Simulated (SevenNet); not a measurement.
Results of the machine-learned potential SevenNet-0 (trained on PBE and PBE+U data) for zinc-blende AlSb.

Computed at the level's own relaxed cell.

```yaml
crystal:
  lattice:
    - [0.00000, 3.11528, 3.11528]
    - [3.11528, 0.00000, 3.11528]
    - [3.11528, 3.11528, 0.00000]
  atoms:
    - { symbol: Al, position: [0.00000, 0.00000, 0.00000] }
    - { symbol: Sb, position: [0.75000, 0.75000, 0.75000] }
```

Question: Give the elastic tensor (Voigt notation, GPa, ions relaxed, in the Cartesian axes of the cell as printed).

Answer: 
```
   69.1    40.5    40.5     0.0     0.0     0.0
   40.5    69.1    40.5     0.0     0.0     0.0
   40.5    40.5    69.1     0.0     0.0     0.0
    0.0     0.0     0.0    20.3     0.0     0.0
    0.0     0.0     0.0     0.0    20.3     0.0
    0.0     0.0     0.0     0.0     0.0    20.3
```

Measured, for comparison: elastic constant C11 87.7 GPa, elastic constant C12 43.4 GPa, elastic constant C44 40.8 GPa (temperature not stated, no zero-point or thermal correction; as tabulated in Oses et al. (2018), arXiv:1811.08464). Computed less measured: elastic constant C11 -21 %, elastic constant C12 -7 %, elastic constant C44 -50 %.

A machine-learned potential is trained on density-functional data: it inherits that level's misses and adds fitting errors of its own.
